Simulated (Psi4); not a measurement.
# U-wB97X-V/cc-pVTZ run of NCO (nco radical)

What is the vertical ionisation energy of NCO (nco radical) at U-wB97X-V/cc-pVTZ? 

The calculation is run with Psi4 1.11.

**What was measured.**

From NIST CCCBDB, for the gas: dipole moment 0.64 D.

How close the calculation comes is told below.

## Step 1: Starting point

NCO has 3 atoms, charge 0, and is taken as a doublet. SMILES: `[N]=C=O`. The shape is that of a PBE0-D4/def2-TZVP optimisation.

Bond lengths: N1–C2 1.222 Å, C2–O3 1.171 Å. Angles: N1–C2–O3 180.0°.

## Step 2: The energy at U-wB97X-V/cc-pVTZ

Contents of input.in:

```
memory 1600 MB

molecule m {
  0 2
  N      0.968200     0.423100     0.579200
  C     -0.013800    -0.006000    -0.008300
  O     -0.954400    -0.417100    -0.571000
  units angstrom
  symmetry c1
}

set basis cc-pVTZ
set reference uks
set puream true
set e_convergence 1e-09
set d_convergence 1e-08
set scf_type pk
set dft_radial_points 99
set dft_spherical_points 590
set maxiter 100

energy("wb97x-v")
```

Launch:

```console
$ psi4 input.in input.out -n 1
```

input.out:

```text
Psi4 1.11 release

   => Loading Basis Set <=

    Name: CC-PVTZ
    Role: ORBITAL
    Keyword: BASIS

         ---------------------------------------------------------
                                   SCF
                              UKS Reference
                        1 Threads,   1525 MiB Core
         ---------------------------------------------------------

  ==> Geometry <==

    Molecular point group: c1
    Full point group: C1

    Geometry (in Angstrom), charge = 0, multiplicity = 2:

       Center              X                  Y                   Z               Mass
    ------------   -----------------  -----------------  -----------------  -----------------
         N            0.000031536730    -0.000017200965     1.260477807679    14.003074004430
         C            0.000031536730    -0.000017200965     0.038345629885    12.000000000000
         O           -0.000051269541     0.000027963760    -1.132279353235    15.994914619570

  Running in c1 symmetry.

  Rotational constants: A = 847877175.62257  B =      0.39413  C =      0.39413 [cm^-1]
  Rotational constants: A = 25418718256198.87500  B =  11815.60263  C =  11815.60263 [MHz]
  Nuclear repulsion =   52.268880456139911

  Charge       = 0
  Multiplicity = 2
  Electrons    = 21
  Nalpha       = 11
  Nbeta        = 10

  ==> Algorithm <==

  SCF Algorithm Type is PK.
  DIIS enabled.
  MOM disabled.
  Fractional occupation disabled.
  Guess Type is SAD.
  Energy threshold   = 1.00e-09
  Density threshold  = 1.00e-08
  Integral threshold = 1.00e-12

  ==> Primary Basis <==

  Basis Set: CC-PVTZ
    Blend: CC-PVTZ
    Number of shells: 30
    Number of basis functions: 90
    Number of Cartesian functions: 105
    Spherical Harmonics?: true
    Max angular momentum: 3

  ==> DFT Potential <==

   => LibXC <=

    Version 7.1.2

   => Composite Functional: WB97X-V <=

    wB97X-V Hyb-GGA Exchange-Correlation Functional

    Deriv               =              1
    GGA                 =           TRUE
    Meta                =          FALSE

    Exchange Hybrid     =           TRUE
    MP2 Hybrid          =          FALSE

   => Exchange-Correlation Functionals <=

    1.0000   wB97X-V range-separated functional

   => Exact (HF) Exchange <=

    0.8330            HF,LR [omega = 0.3000]
    0.1670               HF

   => LibXC Density Thresholds  <==

    XC_HYB_GGA_XC_WB97X_V:  1.00E-14

   => VV10 Non-Local Parameters <=

    VV10 B              =     6.0000E+00
    VV10 C              =     1.0000E-02

   => Molecular Quadrature <=

    Radial Scheme          =       TREUTLER
    Pruning Scheme         =           NONE
    Nuclear Scheme         =       TREUTLER

    Blocking Scheme        =         OCTREE
    BS radius alpha        =              1
    Pruning alpha          =              1
    Radial Points          =             99
    Spherical Points       =            590
    Total Points           =         167390
    Total Blocks           =           1291
    Max Points             =            256
    Max Functions          =             90
    Weights Tolerance      =       1.00E-15

  ==> Integral Setup <==

  Using in-core PK algorithm.
   Calculation information:
      Number of atoms:                   3
      Number of AO shells:              30
      Number of primitives:             78
      Number of atomic orbitals:       105
      Number of basis functions:        90

      Integral cutoff                 1.00e-12
      Number of threads:                 1

  Performing in-core PK
  Using 25159680 doubles for integral storage.
  We computed 108241 shell quartets total.
  Whereas there are 108345 unique shell quartets.

  Computing range-separated integrals for PK
  We computed 108241 wK shell quartets total.
  Whereas there are 108345 wK unique shell quartets.

  ==> DiskJK: Disk-Based J/K Matrices <==

    J tasked:                  Yes
    K tasked:                  Yes
    wK tasked:                 Yes
    Omega:               3.000E-01
    Memory [MiB]:              752
    Schwarz Cutoff:          1E-12

  Cached 100.0% of DFT collocation blocks in 0.383 [GiB].

  Minimum eigenvalue in the overlap matrix is 1.3422006871E-03.
  Reciprocal condition number of the overlap matrix is 2.9400324705E-04.
    Using symmetric orthogonalization.

  ==> Pre-Iterations <==

  SCF Guess: Superposition of Atomic Densities via on-the-fly atomic UHF (no occupation information).

   -------------------------
    Irrep   Nso     Nmo
   -------------------------
     A         90      90
   -------------------------
    Total      90      90
   -------------------------

  ==> Iterations <==

                        Total Energy        Delta E     RMS |[F,P]|

   @UKS iter SAD:  -167.20096096957724   -1.67201e+02   0.00000e+00
   @UKS iter   1:  -167.93615098902532   -7.35190e-01   4.74208e-03 DIIS/ADIIS
   @UKS iter   2:  -167.94354741408029   -7.39643e-03   4.59870e-03 DIIS/ADIIS
   @UKS iter   3:  -168.00436389811799   -6.08165e-02   4.43305e-04 DIIS/ADIIS
   @UKS iter   4:  -168.00531031114258   -9.46413e-04   1.66368e-04 DIIS/ADIIS
   @UKS iter   5:  -168.00551729108554   -2.06980e-04   1.27337e-04 DIIS/ADIIS
   @UKS iter   6:  -168.00560103466481   -8.37436e-05   4.71019e-05 DIIS
   @UKS iter   7:  -168.00562579181468   -2.47571e-05   1.29582e-05 DIIS
   @UKS iter   8:  -168.00563005014857   -4.25833e-06   6.18776e-06 DIIS
   @UKS iter   9:  -168.00563123763231   -1.18748e-06   1.98576e-06 DIIS
   @UKS iter  10:  -168.00563134614572   -1.08513e-07   6.04426e-07 DIIS
   @UKS iter  11:  -168.00563135491328   -8.76756e-09   1.71022e-07 DIIS
   @UKS iter  12:  -168.00563135557346   -6.60179e-10   4.73759e-08 DIIS
   @UKS iter  13:  -168.00563135562965   -5.61897e-11   1.94867e-08 DIIS
   @UKS iter  14:  -168.00563135563829   -8.64020e-12   1.10800e-08 DIIS
   @UKS iter  15:  -168.00563135564053   -2.24532e-12   4.83378e-09 DIIS
  Energy and wave function converged.

  ==> Post-Iterations <==

   Electrons on quadrature grid:
      Nalpha   =   11.0000000011 ; deviation = 1.141e-09
      Nbeta    =   10.0000000014 ; deviation = 1.353e-09
      Ntotal   =   21.0000000025 ; deviation = 2.494e-09

   @Spin Contamination Metric:   1.566340755E-02
   @S^2 Expected:                7.500000000E-01
   @S^2 Observed:                7.656634075E-01
   @S   Expected:                5.000000000E-01
   @S   Observed:                5.000000000E-01

    Orbital Energies [Eh]
    ---------------------

    Alpha Occupied:

       1A    -19.329835     2A    -14.488685     3A    -10.431089
       4A     -1.295164     5A     -1.097704     6A     -0.685084
       7A     -0.638943     8A     -0.618233     9A     -0.554585
      10A     -0.472841    11A     -0.436608

    Alpha Virtual:

      12A      0.119023    13A      0.138165    14A      0.147728
      15A      0.304558    16A      0.350169    17A      0.357437
      18A      0.446793    19A      0.529037    20A      0.560914
      21A      0.575409    22A      0.611017    23A      0.672915
      24A      0.673143    25A      0.781442    26A      0.793321
      27A      0.991501    28A      1.032260    29A      1.051098
      30A      1.051788    31A      1.191532    32A      1.192042
      33A      1.282529    34A      1.643529    35A      1.643603
      36A      1.654110    37A      1.672573    38A      1.743125
      39A      1.907514    40A      2.060023    41A      2.069824
      42A      2.152843    43A      2.165833    44A      2.318599
      45A      2.511988    46A      2.679973    47A      2.679973
      48A      2.878913    49A      2.879159    50A      2.905123
      51A      2.921097    52A      2.968198    53A      2.968274
      54A      3.186753    55A      3.217934    56A      3.404695
      57A      3.479323    58A      3.544043    59A      3.563725
      60A      3.984732    61A      3.984778    62A      4.035876
      63A      4.058736    64A      4.382230    65A      4.382366
      66A      4.441702    67A      4.591379    68A      4.591453
      69A      4.660323    70A      5.028782    71A      5.056696
      72A      5.169340    73A      5.169356    74A      5.183706
      75A      5.563239    76A      5.586721    77A      5.662146
      78A      5.662211    79A      5.686248    80A      6.322493
      81A      6.322513    82A      6.517477    83A      6.805795
      84A      6.825726    85A      7.011682    86A      7.133865
      87A      7.151202    88A      7.242660    89A     12.893658
      90A     13.819826

    Beta Occupied:

       1A    -19.322278     2A    -14.477462     3A    -10.432550
       4A     -1.279274     5A     -1.057604     6A     -0.672877
       7A     -0.613060     8A     -0.581836     9A     -0.532422
      10A     -0.420187

    Beta Virtual:

      11A     -0.127417    12A      0.143032    13A      0.151838
      14A      0.174713    15A      0.308379    16A      0.351080
      17A      0.356633    18A      0.453190    19A      0.534067
      20A      0.580231    21A      0.585568    22A      0.613814
      23A      0.676939    24A      0.677051    25A      0.797087
      26A      0.800516    27A      1.002499    28A      1.055647
      29A      1.056660    30A      1.062874    31A      1.217855
      32A      1.218221    33A      1.290416    34A      1.658997
      35A      1.659277    36A      1.674523    37A      1.675986
      38A      1.750733    39A      1.914102    40A      2.064199
      41A      2.068488    42A      2.165725    43A      2.167853
      44A      2.331128    45A      2.518533    46A      2.678538
      47A      2.678546    48A      2.888190    49A      2.888687
      50A      2.920864    51A      2.922802    52A      2.962869
      53A      2.962934    54A      3.231239    55A      3.242638
      56A      3.414176    57A      3.490486    58A      3.568544
      59A      3.568753    60A      4.025737    61A      4.026050
      62A      4.066872    63A      4.072066    64A      4.415763
      65A      4.417682    66A      4.460131    67A      4.638991
      68A      4.642127    69A      4.672286    70A      5.067031
      71A      5.071191    72A      5.190100    73A      5.190103
      74A      5.200767    75A      5.592271    76A      5.593175
      77A      5.677449    78A      5.677802    79A      5.698509
      80A      6.352952    81A      6.353992    82A      6.526166
      83A      6.832675    84A      6.835110    85A      7.020347
      86A      7.152572    87A      7.154992    88A      7.255564
      89A     12.906586    90A     13.833306

    Final Occupation by Irrep:
              A
    DOCC [    10 ]
    SOCC [     1 ]
    NA   [    11 ]
    NB   [    10 ]

  @UKS Final Energy:  -168.00563135564053

   => Energetics <=

    Nuclear Repulsion Energy =             52.2688804561399110
    One-Electron Energy =                -331.2076028553032074
    Two-Electron Energy =                 125.5837074799139828
    DFT Exchange-Correlation Energy =     -14.7379588340745595
    Empirical Dispersion Energy =           0.0000000000000000
    VV10 Nonlocal Energy =                  0.0873423976833348
    Total Energy =                       -168.0056313556405314

  UHF NO Occupations:
  HONO-2 :    9  A 1.9995084
  HONO-1 :   10  A 1.9932375
  HONO-0 :   11  A 1.0000000
  LUNO+0 :   12  A 0.0067625
  LUNO+1 :   13  A 0.0004916
  LUNO+2 :   14  A 0.0004105
  LUNO+3 :   15  A 0.0000833

Computation Completed

Properties will be evaluated at   0.000000,   0.000000,   0.000000 [a0]

Properties computed using the SCF density matrix

 Multipole Moments:

 ------------------------------------------------------------------------------------
     Multipole            Electronic (a.u.)      Nuclear  (a.u.)        Total (a.u.)
 ------------------------------------------------------------------------------------

 L = 1.  Multiply by 2.5417464519 to convert [e a0] to [Debye]
 Dipole X            :          0.0000378           -0.0000003            0.0000375
 Dipole Y            :         -0.0000204            0.0000002           -0.0000203
 Dipole Z            :         -0.2725136           -0.0091017           -0.2816153
 Magnitude           :                                                    0.2816153

 ------------------------------------------------------------------------------------

	total time  =         23 seconds =       0.38 minutes

    Psi4 run time: 0:00:23.25
```

It took 24 s on 1 thread of Intel Xeon 6975P-C (Granite Rapids), shared host; peak memory 0.82 GiB.

(Continued in part 2 of 2.)
